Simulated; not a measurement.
# CHBS (triplet): correlated methods under varied settings at distance C2–H4 = 2.003 Å, part 2 of 2

Gaussian basis; the settings change from run to run. The steps go on from the part before.

## (6) BCCD(T) on ROHF/6-31G*

in.yaml reads:

```yaml
crystal:
  periodic: [false, false, false]
  atoms:
    - {symbol: B, position_ang: [0.000000, -0.955762, 0.798097]}
    - {symbol: C, position_ang: [0.000000, 0.441473, 1.019343]}
    - {symbol: S, position_ang: [0.000000, 0.086666, -0.711064]}
    - {symbol: H, position_ang: [0.000000, 2.233662, 1.913809]}
basis:
  gaussian: {orbitals: "6-31G*"}
magnetization: {spin_polarized: false, initial_magnetization: 2}
correlation: {method: bccd_t, electrons: outside_noble_gas}
```

Command:

```bash
$ dft run in.yaml --threads 1 --pin off --events-out ev --progress --plain --max-ram 2393MiB
```

Standard output:

```text
Functional definition: HF
  name "HF"
  cite "Fock, Z. Phys. 61, 126 (1930) doi:10.1007/BF01340294"
  parent pbe
  exchange = exact_x
  correlation = 0
486 factors; integrals over basis functions are off by at most 1.0e-3 eV
mean field evaluation 1: about -12524.9489 eV, gradient 1.3e1 eV
mean field evaluation 2: about -12525.0067 eV, gradient 1.3e1 eV
mean field evaluation 4: about -12526.6580 eV, gradient 3.3e0 eV
mean field evaluation 8: about -12526.7614 eV, gradient 3.8e-1 eV
mean field evaluation 16: about -12526.7651 eV, gradient 1.9e-6 eV
mean field evaluation 32: about -12522.9950 eV, gradient 1.4e0 eV
mean field evaluation 64: about -12515.3395 eV, gradient 3.1e1 eV
mean field evaluation 96: about -12526.7651 eV, gradient 3.0e-6 eV
mean field evaluation 128: about -12524.5153 eV, gradient 3.3e0 eV
mean field evaluation 160: about -12524.6764 eV, gradient 4.6e-1 eV
mean field evaluation 192: about -12520.6493 eV, gradient 1.7e1 eV
mean field evaluation 224: about -12522.4939 eV, gradient 2.6e-2 eV
mean field evaluation 256: about -12524.2501 eV, gradient 3.0e0 eV
mean field evaluation 288: about -12521.7004 eV, gradient 1.1e-3 eV
mean field evaluation 320: about -12523.6043 eV, gradient 2.0e0 eV
mean field evaluation 352: about -12521.3461 eV, gradient 1.1e-3 eV
mean field evaluation 384: about -12522.4131 eV, gradient 1.4e1 eV
mean field evaluation 416: about -12524.5438 eV, gradient 5.7e0 eV
mean field evaluation 448: about -12524.9618 eV, gradient 6.2e0 eV
mean field evaluation 480: about -12524.5955 eV, gradient 3.7e-1 eV
mean field evaluation 512: about -12526.7651 eV, gradient 4.2e-4 eV
mean field evaluation 544: about -12521.3460 eV, gradient 1.0e-1 eV
mean field evaluation 576: about -12522.3231 eV, gradient 3.5e0 eV
mean field evaluation 608: about -12520.4373 eV, gradient 7.9e0 eV
mean field evaluation 640: about -12522.2043 eV, gradient 2.5e0 eV
mean field -12526.92767361 eV, -460.3561009485 hartree, gradient 5.7e-6 eV, S^2 2.000000; 12 other end points of the search recorded, 0 dependent functions left out
mean field evaluation 672: about -12526.7827 eV, gradient 3.2e0 eV
mean field evaluation 704: about -12528.1139 eV, gradient 3.4e-5 eV
mean field evaluation 736: about -12527.4154 eV, gradient 1.3e-1 eV
mean field evaluation 768: about -12527.0448 eV, gradient 2.0e0 eV
mean field evaluation 800: about -12515.7213 eV, gradient 2.5e1 eV
mean field evaluation 832: about -12527.0524 eV, gradient 2.3e-2 eV
mean field evaluation 864: about -12527.0524 eV, gradient 1.4e-4 eV
mean field evaluation 896: about -12526.7650 eV, gradient 1.6e-2 eV
determinant -12526.92767361 eV, -460.3561009485 hartree, with singles and doubles -12535.80817891 eV, -460.6824534992 hartree
determinant -12526.76505777 eV, -460.3501249267 hartree, with singles and doubles -12536.70065045 eV, -460.7152512231 hartree
determinant -12524.67993691 eV, -460.2734981484 hartree, with singles and doubles -12534.49374144 eV, -460.6341488130 hartree
determinant -12523.71012471 eV, -460.2378582077 hartree, with singles and doubles -12533.29758554 eV, -460.5901908943 hartree
determinant -12523.01958260 eV, -460.2124812531 hartree, with singles and doubles -12532.58662370 eV, -460.5640635286 hartree
determinant -12522.49394589 eV, -460.1931644602 hartree, with singles and doubles -12532.22842335 eV, -460.5508999088 hartree
determinant -12526.58662277 eV, -460.3435675615 hartree, with singles and doubles -12536.70086192 eV, -460.7152589946 hartree
determinant -12526.58662277 eV, -460.3435675615 hartree, with singles and doubles -12536.70802928 eV, -460.7155223902 hartree
determinant -12526.76505777 eV, -460.3501249267 hartree, with singles and doubles -12536.71038144 eV, -460.7156088303 hartree
unrestricted determinant -12528.11392683 eV, -460.3996949503 hartree, S^2 2.7641
7 core orbitals not correlated: weight in the atoms' cores, before any rotation towards them, 1.000 or more for the frozen orbitals, at most 0.000 for the correlated occupied ones
reference -12526.76505777 eV, -460.3501249267 hartree; 8, 6 occupied and 36, 38 virtual orbitals, 486 factors
second order -8.88774182 eV of doubles, -0.09926668 eV of singles
cycle   1  -9.93092619 eV  change    1.4e-2 eV  update   2.2e-2
cycle   2  -9.93865744 eV  change   -7.7e-3 eV  update   1.2e-2
cycle   3  -9.94095954 eV  change   -2.3e-3 eV  update   9.8e-3
cycle   4  -9.93443800 eV  change    6.5e-3 eV  update   8.2e-3
cycle   5  -9.94340755 eV  change   -9.0e-3 eV  update   6.0e-3
cycle   6  -9.93934199 eV  change    4.1e-3 eV  update   3.8e-3
cycle   7  -9.93324880 eV  change    6.1e-3 eV  update   2.3e-3
cycle   8  -9.93256580 eV  change    6.8e-4 eV  update   1.1e-3
cycle   9  -9.93088714 eV  change    1.7e-3 eV  update   4.6e-4
cycle  10  -9.93162590 eV  change   -7.4e-4 eV  update   2.4e-4
cycle  11  -9.93124934 eV  change    3.8e-4 eV  update   1.2e-4
cycle  12  -9.93144360 eV  change   -1.9e-4 eV  update   6.9e-5
cycle  13  -9.93142493 eV  change    1.9e-5 eV  update   3.7e-5
cycle  14  -9.93144597 eV  change   -2.1e-5 eV  update   2.4e-5
cycle  15  -9.93143734 eV  change    8.6e-6 eV  update   1.6e-5
perturbative correction -0.60422689 eV, -0.0222049288 hartree
Total energy: -12537.30072200 eV, -460.7373034458 hartree
```

It took 14 s on 1 thread of Arm Neoverse V1, shared host.

From the report: correlation -10.5357 eV; largest double amplitude 0.14.

## (7) BCCD/cc-pVDZ

Changes to in.yaml since step 6:

```diff
@@ -8,4 +8,7 @@
 basis:
-  gaussian: {orbitals: "6-31G*"}
+  gaussian: {orbitals: cc-pVDZ}
 magnetization: {spin_polarized: false, initial_magnetization: 2}
-correlation: {method: bccd_t, electrons: outside_noble_gas}
+hamiltonian: {xc: {name: r2SCAN}}
+correlation: {method: bccd, electrons: outside_noble_gas}
+scf: {lower_state_search: light}
+output: {forces: true}
```

The command is unchanged.

Standard output:

```text
Functional definition: r2SCAN
  name "r2SCAN"
  cite "Furness, Kaplan, Ning, Perdew & Sun, J. Phys. Chem. Lett. 11, 8208 (2020) doi:10.1021/acs.jpclett.0c02405"
  cite "Furness, Kaplan, Ning, Perdew & Sun, J. Phys. Chem. Lett. 11, 9248 (2020) doi:10.1021/acs.jpclett.0c03077"
  parent r2scan
  parameter k0 = 0.174
  parameter k1 = 0.065
  parameter a1 = 4.9479
  exchange = r2scan_x(k0 = k0, k1 = k1, a1 = a1)
  correlation = r2scan_c
500 factors; integrals over basis functions are off by at most 1.4e-3 eV
mean field evaluation 1: about -12548.5855 eV, gradient 4.6e1 eV
mean field evaluation 2: about -12548.5829 eV, gradient 4.6e1 eV
mean field evaluation 4: about -12555.2957 eV, gradient 1.2e1 eV
mean field evaluation 8: about -12555.8663 eV, gradient 5.5e-1 eV
mean field evaluation 16: about -12555.8646 eV, gradient 2.4e-4 eV
mean field evaluation 32: about -12555.0101 eV, gradient 1.4e0 eV
mean field evaluation 64: about -12536.9064 eV, gradient 5.3e1 eV
mean field evaluation 96: about -12555.8623 eV, gradient 3.1e-1 eV
mean field -12555.86462638 eV, -461.4195143488 hartree, gradient 4.0e-6 eV, S^2 2.000000; 7 other end points of the search recorded, 0 dependent functions left out
unrestricted determinant -12528.87920347 eV, -460.4278183482 hartree, S^2 2.7634
7 core orbitals not correlated: weight in the atoms' cores, before any rotation towards them, 1.000 or more for the frozen orbitals, at most 0.000 for the correlated occupied ones
reference -12527.08822543 eV, -460.3620011191 hartree; 8, 6 occupied and 36, 38 virtual orbitals, 500 factors
second order -9.71464660 eV of doubles, -0.41551187 eV of singles
cycle   1  -9.84259840 eV  change    2.8e-1 eV  update   1.2e-1
cycle   2  -10.24580292 eV  change   -4.0e-1 eV  update   6.3e-2
cycle   3  -10.44744430 eV  change   -2.0e-1 eV  update   3.4e-2
cycle   4  -10.47930888 eV  change   -3.2e-2 eV  update   1.9e-2
cycle   5  -10.48496609 eV  change   -5.7e-3 eV  update   1.4e-2
cycle   6  -10.49342335 eV  change   -8.5e-3 eV  update   1.0e-2
cycle   7  -10.49598976 eV  change   -2.6e-3 eV  update   7.6e-3
cycle   8  -10.48782500 eV  change    8.2e-3 eV  update   5.2e-3
cycle   9  -10.49333250 eV  change   -5.5e-3 eV  update   3.4e-3
cycle  10  -10.48464486 eV  change    8.7e-3 eV  update   1.8e-3
cycle  11  -10.48840727 eV  change   -3.8e-3 eV  update   1.1e-3
cycle  12  -10.48642632 eV  change    2.0e-3 eV  update   5.7e-4
cycle  13  -10.48708309 eV  change   -6.6e-4 eV  update   3.0e-4
cycle  14  -10.48688473 eV  change    2.0e-4 eV  update   1.5e-4
cycle  15  -10.48691019 eV  change   -2.5e-5 eV  update   9.2e-5
cycle  16  -10.48689422 eV  change    1.6e-5 eV  update   5.8e-5
cycle  17  -10.48688253 eV  change    1.2e-5 eV  update   3.2e-5
cycle  18  -10.48686776 eV  change    1.5e-5 eV  update   2.0e-5
cycle  19  -10.48687145 eV  change   -3.7e-6 eV  update   1.1e-5
cycle  20  -10.48687408 eV  change   -2.6e-6 eV  update   5.8e-6
cycle  21  -10.48687056 eV  change    3.5e-6 eV  update   3.4e-6
cycle  22  -10.48687085 eV  change   -3.0e-7 eV  update   1.8e-6
cycle  23  -10.48686930 eV  change    1.6e-6 eV  update   9.7e-7
cycle  24  -10.48686946 eV  change   -1.6e-7 eV  update   4.3e-7
cycle  25  -10.48686952 eV  change   -6.5e-8 eV  update   2.1e-7
WARN: the results are in doubt because among natural orbitals full CI differs from the method by -0.112 eV
the calculation of the forces begins
Total energy: -12537.57509495 eV, -460.7473864658 hartree
Atom 0 at     0.000000    -0.955762     0.798097 Å, force     0.000000    -1.801582     0.818518 eV/Å
Atom 1 at     0.000000     0.441473     1.019343 Å, force     0.000000     3.975395     1.698328 eV/Å
Atom 2 at     0.000000     0.086666    -0.711064 Å, force     0.000000     0.653135    -1.115103 eV/Å
Atom 3 at     0.000000     2.233662     1.913809 Å, force    -0.000000    -2.826947    -1.401743 eV/Å
Dipole moment:    -0.000000     0.106984    -0.047708 e Å
In doubt: among natural orbitals full CI differs from the method by -0.112 eV
```

Wall time 25 s (1 thread of Arm Neoverse V1, shared host); peak memory 0.26 GiB.

From the report: correlation -10.4869 eV; largest double amplitude 0.14. The program marks this result as in doubt; its last lines say why.

## (8) All runs side by side

 † marks a result that the program doubts.

```csv
level,correlated,functions,energy (eV),time
"MRCISD+Q(relaxed)(4,6)/STO-3G",outside noble gas,20,-12391.6548,1.9 s
"CASCI(4,3)/6-31G (lowest root of an average)",,33,-12524.6682,0.93 s
HF/cc-pVDZ,,51,-12528.8792,2.1 s
CCSD/cc-pVDZ (on PBE0 orbitals) †,valence,51,-12537.5533,11 s
BCCD(T) on ROHF/6-31G*,outside noble gas,51,-12537.3007,14 s
BCCD/cc-pVDZ (on r2SCAN orbitals) †,outside noble gas,51,-12537.5751,25 s
```

## (9) What came out

This closing draws on all 2 parts.

```
quantity                                                 value
    runs                                                     6
quickest  CASCI(4,3)/6-31G (lowest root of an average), 0.93 s
 slowest             BCCD/cc-pVDZ (on r2SCAN orbitals) †, 25 s
```

**Reading.** Total energies in different bases, with other cores or another treatment of relativity can't be set against each other. BCCD/cc-pVDZ (on r2SCAN orbitals) † took 26 times as long as CASCI(4,3)/6-31G (lowest root of an average); the jobs differ in more than the method.
